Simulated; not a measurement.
# Si2+ (quartet): one geometry, many settings

Aim: run Si2+ (quartet) at one geometry under a spread of methods and options, and see what each costs and gives.

Computed with an electronic-structure code, Gaussian basis. Level: the settings change from run to run.

11 further runs of the same task are left out: 4 that didn't finish, 7 set aside as unsound or not needed.

### Step 1. The geometry

The geometry is a PBE0/def2-TZVP stationary point (not a proven minimum) of the parent state, kept for this charge and spin.

2 atoms, charge 1, spin multiplicity 4.

Atoms are counted from 1 here; the program's logs count them from 0.

Bond lengths: Si1–Si2 2.255 Å.

### Step 2. BCCD(T) on ROHF/def2-SVPD

File in.yaml:

```yaml
crystal:
  periodic: [false, false, false]
  atoms:
    - {symbol: Si, position_ang: [0.000000, 0.000000, 0.000000]}
    - {symbol: Si, position_ang: [0.000000, 0.000000, 2.254714]}
basis:
  gaussian: {orbitals: def2-SVPD}
total_charge: 1
magnetization: {spin_polarized: false, initial_magnetization: 3}
correlation: {method: bccd_t, electrons: outside_noble_gas, diis_vectors: 4}
```

Started as:

```console
$ dft run in.yaml --threads 1 --pin off --events-out ev --progress --plain --max-ram 2393MiB
```

Output, cut to the lines that bear on the results:

```text
Functional definition: HF
  name "HF"
  cite "Fock, Z. Phys. 61, 126 (1930) doi:10.1007/BF01340294"
  parent pbe
[...]
460 factors; integrals over basis functions are off by at most 9.2e-4 eV
[...]
mean field -15709.27832552 eV, -577.3053303315 hartree, gradient 1.9e-6 eV, S^2 3.750000; 6 other end points of the search recorded, 0 dependent functions left out
[...]
determinant -15709.27832552 eV, -577.3053303315 hartree, with singles and doubles -15713.38544582 eV, -577.4562642186 hartree
determinant -15707.08217469 eV, -577.2246232772 hartree, with singles and doubles -15710.86476311 eV, -577.3636308377 hartree
determinant -15706.29360991 eV, -577.1956440562 hartree, with singles and doubles -15710.46857425 eV, -577.3490711655 hartree
10 core orbitals not correlated: weight in the atoms' cores, before any rotation towards them, 1.000 or more for the frozen orbitals, at most 0.000 for the correlated occupied ones
reference -15709.27832552 eV, -577.3053303315 hartree; 5, 2 occupied and 33, 36 virtual orbitals, 460 factors
second order -3.27873425 eV of doubles, -0.02873425 eV of singles
cycle   1  -4.08286148 eV  change   -3.5e-2 eV  update   1.3e-2
[...]
cycle   8  -4.08191416 eV  change    3.6e-6 eV  update   6.8e-6
perturbative correction -0.24175521 eV, -0.0088843400 hartree
Total energy: -15713.60199489 eV, -577.4642222500 hartree
```

It took 2.3 s on 1 thread of Arm Neoverse V1, shared host.

From the report: correlation -4.3237 eV; largest double amplitude 0.10.

### Step 3. CCSD on UHF/def2-mTZVP

File in.yaml:

```yaml
crystal:
  periodic: [false, false, false]
  atoms:
    - {symbol: Si, position_ang: [0.000000, 0.000000, 0.000000]}
    - {symbol: Si, position_ang: [0.000000, 0.000000, 2.254714]}
basis:
  gaussian: {orbitals: def2-mTZVP}
total_charge: 1
magnetization: {spin_polarized: true, initial_magnetization: 3}
correlation: {method: ccsd, electrons: valence}
scf: {lower_state_search: full}
```

Same command.

Output, cut to the lines that bear on the results:

```text
Functional definition: HF
  name "HF"
  cite "Fock, Z. Phys. 61, 126 (1930) doi:10.1007/BF01340294"
  parent pbe
[...]
362 factors; integrals over basis functions are off by at most 1.1e-3 eV
[...]
mean field -15714.21090027 eV, -577.4865991104 hartree, gradient 1.7e-6 eV, S^2 3.762454; 11 other end points of the search recorded, 0 dependent functions left out
determinant -15714.21090027 eV, -577.4865991104 hartree, with singles and doubles -15717.99595548 eV, -577.6256973235 hartree
determinant -15712.42552405 eV, -577.4209877445 hartree, with singles and doubles -15715.59292839 eV, -577.5373877068 hartree
determinant -15711.53528004 eV, -577.3882718805 hartree, with singles and doubles -15715.12199368 eV, -577.5200811756 hartree
determinant -15710.82777515 eV, -577.3622715551 hartree, with singles and doubles -15715.10353096 eV, -577.5194026832 hartree
10 core orbitals not correlated: weight in the atoms' cores, before any rotation towards them, 1.000 or more for the frozen orbitals, at most 0.000 for the correlated occupied ones
reference -15714.21090027 eV, -577.4865991104 hartree; 5, 2 occupied and 29, 32 virtual orbitals, 362 factors
second order -3.03527109 eV of doubles, -0.00000000 eV of singles
cycle   1  -3.78487040 eV  change    1.8e-4 eV  update   2.9e-4
[...]
cycle   6  -3.78481314 eV  change   -3.0e-6 eV  update   7.8e-7
Total energy: -15717.99571342 eV, -577.6256884280 hartree
```

Wall time 2.5 s (1 thread of Arm Neoverse V1, shared host).

From the report: ⟨S²⟩ of the determinant 3.762 (pure quartet: 3.75); correlation -3.7848 eV; T1 0.020; largest double amplitude 0.11.

### Step 4. MP2 on ROHF/6-31G

File in.yaml:

```yaml
crystal:
  periodic: [false, false, false]
  atoms:
    - {symbol: Si, position_ang: [0.000000, 0.000000, 0.000000]}
    - {symbol: Si, position_ang: [0.000000, 0.000000, 2.254714]}
basis:
  gaussian: {orbitals: 6-31G}
total_charge: 1
magnetization: {spin_polarized: false, initial_magnetization: 3}
correlation: {method: mp2, electrons: outside_noble_gas}
scf: {lower_state_search: off}
```

Launched as before.

Output, cut to the lines that bear on the results:

```text
Functional definition: HF
  name "HF"
  cite "Fock, Z. Phys. 61, 126 (1930) doi:10.1007/BF01340294"
  parent pbe
[...]
280 factors; integrals over basis functions are off by at most 1.3e-4 eV
[...]
mean field -15712.46286918 eV, -577.4223601525 hartree, gradient 1.1e-6 eV, S^2 3.750000; 0 other end points of the search recorded, 0 dependent functions left out
10 core orbitals not correlated: weight in the atoms' cores, before any rotation towards them, 1.000 or more for the frozen orbitals, at most 0.000 for the correlated occupied ones
reference -15712.46286918 eV, -577.4223601525 hartree; 5, 2 occupied and 11, 14 virtual orbitals, 280 factors
second order -1.94693094 eV of doubles, -0.06270673 eV of singles
Total energy: -15714.47250685 eV, -577.4962129746 hartree
Checks for a lower state left out: stability, starts, cluster_reference, orbital_swaps, neighbouring_geometries, increment
```

Wall time 0.15 s (1 thread of Arm Neoverse V1, shared host).

### Step 5. CCSD(T)/cc-pVDZ

File in.yaml:

```yaml
crystal:
  periodic: [false, false, false]
  atoms:
    - {symbol: Si, position_ang: [0.000000, 0.000000, 0.000000]}
    - {symbol: Si, position_ang: [0.000000, 0.000000, 2.254714]}
basis:
  gaussian: {orbitals: cc-pVDZ}
total_charge: 1
magnetization: {spin_polarized: false, initial_magnetization: 3}
hamiltonian: {xc: {name: r2SCAN}}
correlation: {method: ccsd_t, electrons: outside_noble_gas}
```

The command is unchanged.

Output, cut to the lines that bear on the results:

```text
Functional definition: r2SCAN
  name "r2SCAN"
  cite "Furness, Kaplan, Ning, Perdew & Sun, J. Phys. Chem. Lett. 11, 8208 (2020) doi:10.1021/acs.jpclett.0c02405"
  cite "Furness, Kaplan, Ning, Perdew & Sun, J. Phys. Chem. Lett. 11, 9248 (2020) doi:10.1021/acs.jpclett.0c03077"
  parent r2scan
[...]
370 factors; integrals over basis functions are off by at most 9.1e-4 eV
[...]
mean field -15741.98474603 eV, -578.5072691163 hartree, gradient 2.5e-6 eV, S^2 3.750000; 0 other end points of the search recorded, 0 dependent functions left out
[...]
10 core orbitals not correlated: weight in the atoms' cores, before any rotation towards them, 1.000 or more for the frozen orbitals, at most 0.000 for the correlated occupied ones
reference -15714.23035990 eV, -577.4873142383 hartree; 5, 2 occupied and 21, 24 virtual orbitals, 370 factors
second order -3.38293039 eV of doubles, -0.13743958 eV of singles
cycle   1  -3.92176375 eV  change   -4.0e-1 eV  update   7.2e-2
[...]
cycle   9  -4.13505268 eV  change    7.5e-6 eV  update   5.8e-6
perturbative correction -0.22764724 eV, -0.0083658818 hartree
Total energy: -15718.59305981 eV, -577.6476405031 hartree
```

Wall time 2.7 s (1 thread of Arm Neoverse V1, shared host).

From the report: correlation -4.3627 eV; T1 0.014; largest double amplitude 0.10. The orbitals are Kohn-Sham ones, so correlation energy and T1 don't compare with those on Hartree-Fock orbitals.

### Step 6. MRCISD+Q(5,6)/6-31G

File in.yaml:

```yaml
crystal:
  periodic: [false, false, false]
  atoms:
    - {symbol: Si, position_ang: [0.000000, 0.000000, 0.000000]}
    - {symbol: Si, position_ang: [0.000000, 0.000000, 2.254714]}
basis:
  gaussian: {orbitals: 6-31G}
total_charge: 1
magnetization: {spin_polarized: false, initial_magnetization: 3}
correlation: {method: fic_mrcisd_q, electrons: outside_noble_gas, active_space: {window: {electrons: 5, orbitals: 6}}}
```

The command is unchanged.

Output, cut to the lines that bear on the results:

```text
Functional definition: HF
  name "HF"
  cite "Fock, Z. Phys. 61, 126 (1930) doi:10.1007/BF01340294"
  parent pbe
[...]
280 factors; integrals over basis functions are off by at most 1.3e-4 eV
[...]
mean field -15712.46286918 eV, -577.4223601525 hartree, gradient 1.1e-6 eV, S^2 3.750000; 6 other end points of the search recorded, 0 dependent functions left out
reference -15712.46286918 eV, -577.4223601525 hartree; 15, 12 occupied and 11, 14 virtual orbitals, 280 factors
state -15713.67720221 eV, -577.4669860684 hartree
contracted CI cycle   1: correlation 0.00000000 eV, 0.0000000000 hartree, residual 6.19e0 eV
contracted CI cycle   2: correlation -1.29623878 eV, -0.0476358966 hartree, residual 1.27e0 eV
contracted CI cycle   3: correlation -1.34734092 eV, -0.0495138655 hartree, residual 3.23e-1 eV
contracted CI cycle   4: correlation -1.35039171 eV, -0.0496259799 hartree, residual 8.59e-2 eV
contracted CI cycle   5: correlation -1.35062318 eV, -0.0496344866 hartree, residual 2.09e-2 eV
contracted CI cycle   6: correlation -1.35063937 eV, -0.0496350813 hartree, residual 6.07e-3 eV
contracted CI cycle   7: correlation -1.35064069 eV, -0.0496351299 hartree, residual 1.91e-3 eV
contracted CI cycle   8: correlation -1.35064081 eV, -0.0496351341 hartree, residual 5.22e-4 eV
state -15713.67720221 eV, -577.4669860684 hartree; corrected -15715.10040023 eV, -577.5192876309 hartree
Total energy: -15715.10040023 eV, -577.5192876309 hartree
```

Wall time 1 s (1 thread of Arm Neoverse V1, shared host).

From the report: 12 determinants; active occupations 1.91, 1.03, 0.97, 0.97, 0.06, 0.06.

### Step 7. BCCD on UHF/def2-SVPD

File in.yaml:

```yaml
crystal:
  periodic: [false, false, false]
  atoms:
    - {symbol: Si, position_ang: [0.000000, 0.000000, 0.000000]}
    - {symbol: Si, position_ang: [0.000000, 0.000000, 2.254714]}
basis:
  gaussian: {orbitals: def2-SVPD}
total_charge: 1
magnetization: {spin_polarized: true, initial_magnetization: 3}
correlation: {method: bccd, electrons: valence}
output: {forces: true}
```

Same command.

Output, cut to the lines that bear on the results:

```text
Functional definition: HF
  name "HF"
  cite "Fock, Z. Phys. 61, 126 (1930) doi:10.1007/BF01340294"
  parent pbe
[...]
460 factors; integrals over basis functions are off by at most 9.2e-4 eV
[...]
mean field -15709.33462773 eV, -577.3073993997 hartree, gradient 9.5e-7 eV, S^2 3.760134; 7 other end points of the search recorded, 0 dependent functions left out
determinant -15709.33462773 eV, -577.3073993997 hartree, with singles and doubles -15713.38955842 eV, -577.4564153539 hartree
determinant -15707.31876673 eV, -577.2333178742 hartree, with singles and doubles -15710.87164178 eV, -577.3638836241 hartree
determinant -15706.51237987 eV, -577.2036837038 hartree, with singles and doubles -15710.46749328 eV, -577.3490314408 hartree
determinant -15705.83516603 eV, -577.1787965542 hartree, with singles and doubles -15710.39767595 eV, -577.3464657013 hartree
10 core orbitals not correlated: weight in the atoms' cores, before any rotation towards them, 1.000 or more for the frozen orbitals, at most 0.000 for the correlated occupied ones
reference -15709.33462773 eV, -577.3073993997 hartree; 5, 2 occupied and 33, 36 virtual orbitals, 460 factors
second order -3.21439549 eV of doubles, -0.00000000 eV of singles
cycle   1  -4.02614851 eV  change   -3.0e-2 eV  update   1.3e-2
[...]
cycle  11  -4.02577632 eV  change   -1.0e-7 eV  update   1.8e-7
[...]
Total energy: -15713.36040405 eV, -577.4553439506 hartree
Atom 0 at     0.000000     0.000000     0.000000 Å, force     0.000000     0.000000    -0.429747 eV/Å
Atom 1 at     0.000000     0.000000     2.254714 Å, force     0.000000     0.000000     0.429747 eV/Å
Dipole moment:    -0.000000    -0.000000     0.000000 e Å
```

It took 3.7 s on 1 thread of Arm Neoverse V1, shared host.

From the report: ⟨S²⟩ of the determinant 3.760 (pure quartet: 3.75); correlation -4.0258 eV; largest double amplitude 0.10.

### Step 8. CCSD on ROHF/6-31G

File in.yaml:

```yaml
crystal:
  periodic: [false, false, false]
  atoms:
    - {symbol: Si, position_ang: [0.000000, 0.000000, 0.000000]}
    - {symbol: Si, position_ang: [0.000000, 0.000000, 2.254714]}
basis:
  gaussian: {orbitals: 6-31G}
total_charge: 1
magnetization: {spin_polarized: false, initial_magnetization: 3}
correlation: {method: ccsd, electrons: outside_noble_gas}
```

The command is unchanged.

Output, cut to the lines that bear on the results:

```text
Functional definition: HF
  name "HF"
  cite "Fock, Z. Phys. 61, 126 (1930) doi:10.1007/BF01340294"
  parent pbe
[...]
280 factors; integrals over basis functions are off by at most 1.3e-4 eV
[...]
mean field -15712.46286918 eV, -577.4223601525 hartree, gradient 1.1e-6 eV, S^2 3.750000; 9 other end points of the search recorded, 0 dependent functions left out
[...]
determinant -15712.46286918 eV, -577.4223601525 hartree, with singles and doubles -15714.97210734 eV, -577.5145729542 hartree
determinant -15710.70721835 eV, -577.3578411745 hartree, with singles and doubles -15712.43751402 eV, -577.4214283674 hartree
determinant -15709.90422368 eV, -577.3283316646 hartree, with singles and doubles -15712.18905090 eV, -577.4122975165 hartree
determinant -15709.09166994 eV, -577.2984708655 hartree, with singles and doubles -15712.12411039 eV, -577.4099109966 hartree
10 core orbitals not correlated: weight in the atoms' cores, before any rotation towards them, 1.000 or more for the frozen orbitals, at most 0.000 for the correlated occupied ones
reference -15712.46286918 eV, -577.4223601525 hartree; 5, 2 occupied and 11, 14 virtual orbitals, 280 factors
second order -1.94693094 eV of doubles, -0.06270673 eV of singles
cycle   1  -2.50911725 eV  change    1.2e-4 eV  update   2.7e-4
[...]
cycle   6  -2.50908175 eV  change   -2.4e-6 eV  update   1.0e-6
Total energy: -15714.97195093 eV, -577.5145672060 hartree
```

Wall time 0.85 s (1 thread of Arm Neoverse V1, shared host).

From the report: correlation -2.5091 eV; T1 0.020; largest double amplitude 0.12.

### Step 9. NEVPT4(SD)(3,6)/def2-SVP

File in.yaml:

```yaml
crystal:
  periodic: [false, false, false]
  atoms:
    - {symbol: Si, position_ang: [0.000000, 0.000000, 0.000000]}
    - {symbol: Si, position_ang: [0.000000, 0.000000, 2.254714]}
basis:
  gaussian: {orbitals: def2-SVP}
total_charge: 1
magnetization: {spin_polarized: false, initial_magnetization: 3}
correlation: {method: fic_nevpt4_sd, electrons: outside_noble_gas, active_space: {window: {electrons: 3, orbitals: 6}}}
scf: {lower_state_search: light}
```

Same command.

Output:

```text
Functional definition: HF
  name "HF"
  cite "Fock, Z. Phys. 61, 126 (1930) doi:10.1007/BF01340294"
  parent pbe
  exchange = exact_x
  correlation = 0
332 factors; integrals over basis functions are off by at most 1.3e-3 eV
mean field evaluation 1: about -15708.9760 eV, gradient 4.4e0 eV
mean field evaluation 2: about -15708.9764 eV, gradient 4.4e0 eV
mean field evaluation 4: about -15709.1179 eV, gradient 3.8e-1 eV
mean field evaluation 8: about -15709.1208 eV, gradient 9.2e-7 eV
mean field evaluation 16: about -15709.0879 eV, gradient 5.8e-1 eV
mean field -15709.12081351 eV, -577.2995418718 hartree, gradient 9.2e-7 eV, S^2 3.750000; 4 other end points of the search recorded, 0 dependent functions left out
reference -15709.12081351 eV, -577.2995418718 hartree; 15, 12 occupied and 21, 24 virtual orbitals, 332 factors
state -15709.63367683 eV, -577.3183892513 hartree
state -15709.63367683 eV, -577.3183892513 hartree; corrected -15713.29965362 eV, -577.4531114136 hartree
Total energy: -15713.29965362 eV, -577.4531114136 hartree
```

Wall time 1.1 s (1 thread of Arm Neoverse V1, shared host).

From the report: 4 determinants; active occupations 0.99, 0.97, 0.97, 0.03, 0.03, 0.01.

### Step 10. CCSDT on UHF/def2-SVP

File in.yaml:

```yaml
crystal:
  periodic: [false, false, false]
  atoms:
    - {symbol: Si, position_ang: [0.000000, 0.000000, 0.000000]}
    - {symbol: Si, position_ang: [0.000000, 0.000000, 2.254714]}
basis:
  gaussian: {orbitals: def2-SVP, fitting: {mean_field: def2-universal-jkfit}}
total_charge: 1
magnetization: {spin_polarized: true, initial_magnetization: 3}
correlation: {method: ccsdt, electrons: outside_noble_gas}
scf: {lower_state_search: off}
output: {forces: true}
```

Launched as before.

Output, cut to the lines that bear on the results:

```text
Functional definition: HF
  name "HF"
  cite "Fock, Z. Phys. 61, 126 (1930) doi:10.1007/BF01340294"
  parent pbe
[...]
256 factors; integrals over basis functions are off by at most 8.1e-3 eV
[...]
mean field -15709.17684267 eV, -577.3016009056 hartree, gradient 2.1e-6 eV, S^2 3.760607; 0 other end points of the search recorded, 0 dependent functions left out
10 core orbitals not correlated: weight in the atoms' cores, before any rotation towards them, 1.000 or more for the frozen orbitals, at most 0.000 for the correlated occupied ones
reference -15709.17684267 eV, -577.3016009056 hartree; 5, 2 occupied and 21, 24 virtual orbitals, 256 factors
second order -3.14247880 eV of doubles, -0.00000000 eV of singles
cycle   1  -3.69752425 eV  change   -5.6e-1 eV  update   9.3e-2
[...]
cycle  16  -4.22265386 eV  change    5.4e-8 eV  update   1.1e-7
[...]
Total energy: -15713.39949653 eV, -577.4567805727 hartree
Atom 0 at     0.000000     0.000000     0.000000 Å, force     0.000000     0.000000    -0.466368 eV/Å
Atom 1 at     0.000000     0.000000     2.254714 Å, force    -0.000000    -0.000000     0.466368 eV/Å
Dipole moment:    -0.000000     0.000000     0.000000 e Å
Checks for a lower state left out: starts, cluster_reference, orbital_swaps, neighbouring_geometries, increment
```

Wall time 7.5 s (1 thread of Arm Neoverse V1, shared host).

From the report: ⟨S²⟩ of the determinant 3.761 (pure quartet: 3.75); correlation -4.2227 eV; T1 0.021; largest double amplitude 0.12.

### Step 11. The runs in one table

Where basis and cores are those of an earlier FCI/6-31G run (-15715.1108 eV), and the state is the same kind, the miss against it is given.

```tsv
level	correlated	functions	energy (eV)	from FCI (meV)	time
BCCD(T) on ROHF/def2-SVPD	outside noble gas	48	-15713.6020		2.3 s
CCSD on UHF/def2-mTZVP	valence	44	-15717.9957		2.5 s
MP2 on ROHF/6-31G	outside noble gas	26	-15714.4725	638.3	0.15 s
CCSD(T)/cc-pVDZ (on r2SCAN orbitals)	outside noble gas	36	-15718.5931		2.7 s
MRCISD+Q(5,6)/6-31G	outside noble gas	26	-15715.1004	10.4	1 s
BCCD on UHF/def2-SVPD	valence	48	-15713.3604		3.7 s
CCSD on ROHF/6-31G	outside noble gas	26	-15714.9720	138.8	0.85 s
NEVPT4(SD)(3,6)/def2-SVP	outside noble gas	36	-15713.2997		1.1 s
CCSDT on UHF/def2-SVP	outside noble gas	36	-15713.3995		7.5 s
```

### Step 12. What came out

```
quantity                         value
    runs                             9
quickest     MP2 on ROHF/6-31G, 0.15 s
 slowest  CCSDT on UHF/def2-SVP, 7.5 s
```

What this shows: Total energies in different bases, with other cores or another treatment of relativity can't be set against each other. CCSDT on UHF/def2-SVP took 50 times as long as MP2 on ROHF/6-31G; the jobs differ in more than the method. Among the correlated runs with a miss given, it spans +10 to +638 meV.
